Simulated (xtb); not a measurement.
xtb input (GFN-FF):

```bash
xtb mol.xyz --gfnff --opt tight --chrg 0 --uhf 0
```
mol.xyz:
```
5

C     -0.00000000     0.00000000    -0.00000000
Cl     1.03270813     1.04102812     1.00808710
Cl    -1.00558480    -1.02967179     1.04644180
Cl    -1.04891159     1.01361708    -1.01923016
Cl     1.02178826    -1.02497341    -1.03529874
```

Output:

```
-----------------------------------------------------------
     |                   =====================                   |
     |                           x T B                           |
     |                   =====================                   |
     |                         S. Grimme                         |
     |          Mulliken Center for Theoretical Chemistry        |
     |                    University of Bonn                     |
      -----------------------------------------------------------

   xtb is free software: you can redistribute it and/or modify it under
   the terms of the GNU Lesser General Public License as published by
   the Free Software Foundation, either version 3 of the License, or
   (at your option) any later version.

   xtb is distributed in the hope that it will be useful,
   but WITHOUT ANY WARRANTY; without even the implied warranty of
   MERCHANTABILITY or FITNESS FOR A PARTICULAR PURPOSE.  See the
   GNU Lesser General Public License for more details.

   Cite this work as:
   * C. Bannwarth, E. Caldeweyher, S. Ehlert, A. Hansen, P. Pracht,
     J. Seibert, S. Spicher, S. Grimme, WIREs Comput. Mol. Sci., 2020, 11,
     e01493. DOI: 10.1002/wcms.1493

   for GFN2-xTB:
   * C. Bannwarth, S. Ehlert and S. Grimme., J. Chem. Theory Comput., 2019,
     15, 1652-1671. DOI: 10.1021/acs.jctc.8b01176
   for GFN1-xTB:
   * S. Grimme, C. Bannwarth, P. Shushkov, J. Chem. Theory Comput., 2017,
     13, 1989-2009. DOI: 10.1021/acs.jctc.7b00118
   for GFN0-xTB:
   * P. Pracht, E. Caldeweyher, S. Ehlert, S. Grimme, ChemRxiv, 2019, preprint.
     DOI: 10.26434/chemrxiv.8326202.v1
   for GFN-FF:
   * S. Spicher and S. Grimme, Angew. Chem. Int. Ed., 2020, 59, 15665-15673.
     DOI: 10.1002/anie.202004239

   for ALPB and GBSA implicit solvation:
   * S. Ehlert, M. Stahn, S. Spicher, S. Grimme, J. Chem. Theory Comput.,
     2021, 17, 4250-4261. DOI: 10.1021/acs.jctc.1c00471

   for ddCOSMO and CPCM-X implicit solvation:
   * M. Stahn, S. Ehlert, S. Grimme, J. Phys. Chem. A,
     2023, XX, XXXX-XXXX. DOI: 10.1021/acs.jpca.3c04382

   for DFT-D4:
   * E. Caldeweyher, C. Bannwarth and S. Grimme, J. Chem. Phys., 2017,
     147, 034112. DOI: 10.1063/1.4993215
   * E. Caldeweyher, S. Ehlert, A. Hansen, H. Neugebauer, S. Spicher,
     C. Bannwarth and S. Grimme, J. Chem. Phys., 2019, 150, 154122.
     DOI: 10.1063/1.5090222
   * E. Caldeweyher, J.-M. Mewes, S. Ehlert and S. Grimme, Phys. Chem. Chem. Phys.
     2020, 22, 8499-8512. DOI: 10.1039/D0CP00502A

   for sTDA-xTB:
   * S. Grimme and C. Bannwarth, J. Chem. Phys., 2016, 145, 054103.
     DOI: 10.1063/1.4959605

   in the mass-spec context:
   * V. Asgeirsson, C. Bauer and S. Grimme, Chem. Sci., 2017, 8, 4879.
[...]
   *** GEOMETRY OPTIMIZATION CONVERGED AFTER 4 ITERATIONS ***

------------------------------------------------------------------------
 total energy gain   :        -0.0005230 Eh       -0.3282 kcal/mol
 total RMSD          :         0.0374513 a0        0.0198 Å
 total power (kW/mol):        -0.3432845 (step)-2406.1021 (real)
------------------------------------------------------------------------

 ANCopt (total)                0 d,  0 h,  0 min,  0.001 sec
 optimizer setup                ...        0 min,  0.000 sec (  9.259%)
 model hessian                  ...        0 min,  0.000 sec ( 10.938%)
 ANC generation                 ...        0 min,  0.000 sec ( 12.314%)
 coordinate transformation      ...        0 min,  0.000 sec (  2.278%)
 single point calculation       ...        0 min,  0.000 sec ( 14.904%)
 optimization log               ...        0 min,  0.000 sec ( 12.565%)
 hessian update                 ...        0 min,  0.000 sec (  1.033%)
 rational function              ...        0 min,  0.000 sec ( 14.736%)

================
 final structure:
================
5
 xtb: 6.7.1 (edcfbbe)
C            0.00000000012689       -0.00000000014544       -0.00000000016163
Cl           1.01984893270632        1.02806532717460        0.99553448242799
Cl          -0.99306334151870       -1.01685040506902        1.03341159406777
Cl          -1.03585062936606        1.00099560775713       -1.00653878979133
Cl           1.00906503805155       -1.01221052971727       -1.02240728654280

 Bond Distances (Angstroems)
 ---------------------------
C1-Cl2=1.7573        C1-Cl3=1.7573        C1-Cl4=1.7573        C1-Cl5=1.7573        Cl2-C1=1.7573        Cl3-C1=1.7573
Cl4-C1=1.7573        Cl5-C1=1.7573
 Cl C  Rav=1.7573 sigma=0.0000  Rmin=1.7573  Rmax=1.7573     4

 selected bond angles (degree)
 --------------------
Cl3-C1-Cl2=109.47              Cl4-C1-Cl2=109.47              Cl4-C1-Cl3=109.47              Cl5-C1-Cl2=109.47
Cl5-C1-Cl3=109.47              Cl5-C1-Cl4=109.47

 selected dihedral angles (degree)
 ---------------------------------

           -------------------------------------------------
          |                Final Singlepoint                |
           -------------------------------------------------
         :::::::::::::::::::::::::::::::::::::::::::::::::::::
         ::                     SUMMARY                     ::
         :::::::::::::::::::::::::::::::::::::::::::::::::::::
         :: total energy              -0.337367501331 Eh    ::
         :: gradient norm              0.000154530326 Eh/a0 ::
         ::.................................................::
         :: bond energy               -0.345854733851 Eh    ::
         :: angle energy               0.000000212098 Eh    ::
         :: torsion energy             0.000000000000 Eh    ::
         :: repulsion energy           0.014510432369 Eh    ::
         :: electrostat energy        -0.001933038849 Eh    ::
         :: dispersion energy         -0.004090373098 Eh    ::
         :: HB energy                  0.000000000000 Eh    ::
         :: XB energy                  0.000000000000 Eh    ::
         :: bonded atm energy          0.000000000000 Eh    ::
         :: external energy            0.000000000000 Eh    ::
         :: add. restraining           0.000000000000 Eh    ::
         :: total charge              -0.000000000000 e     ::
         :::::::::::::::::::::::::::::::::::::::::::::::::::::

           -------------------------------------------------
          |                Property Printout                |
           -------------------------------------------------

molecular dipole:
                 x           y           z       tot (Debye)
 q only:        0.000       0.000      -0.000       0.000
           -------------------------------------------------
          |                Geometry Summary                 |
           -------------------------------------------------

      molecular mass/u    :      153.8224862
   center of mass at/Å    :       -0.0000000       0.0000000       0.0000000
  moments of inertia/u·Å² :        0.2919525E+03   0.2919525E+03   0.2919525E+03
rotational constants/cm⁻¹ :        0.5774100E-01   0.5774100E-01   0.5774100E-01

 * 4 selected distances

     #   Z          #   Z                                           value/Å
     1   6 C        2  17 Cl                                      1.7572990
     1   6 C        3  17 Cl                                      1.7572990 (max)
     1   6 C        4  17 Cl                                      1.7572990
     1   6 C        5  17 Cl                                      1.7572990 (min)

 * 1 distinct bonds (by element types)

   Z      Z             #   av. dist./Å        max./Å        min./Å
   6 C   17 Cl          4     1.7572990     1.7572990     1.7572990

optimized geometry written to: xtbopt.xyz

           -------------------------------------------------
          | TOTAL ENERGY               -0.337367501331 Eh   |
          | GRADIENT NORM               0.000154530326 Eh/α |
           -------------------------------------------------
########################################################################
[WARNING] Runtime exception occurred
-1- gfnff_setup: Could not read topology file.
########################################################################

------------------------------------------------------------------------
------------------------------------------------------------------------
Note: The following floating-point exceptions are signalling: IEEE_UNDERFLOW_FLAG IEEE_DENORMAL
normal termination of xtb
 total:
 SCF:
 ANC optimizer:
```
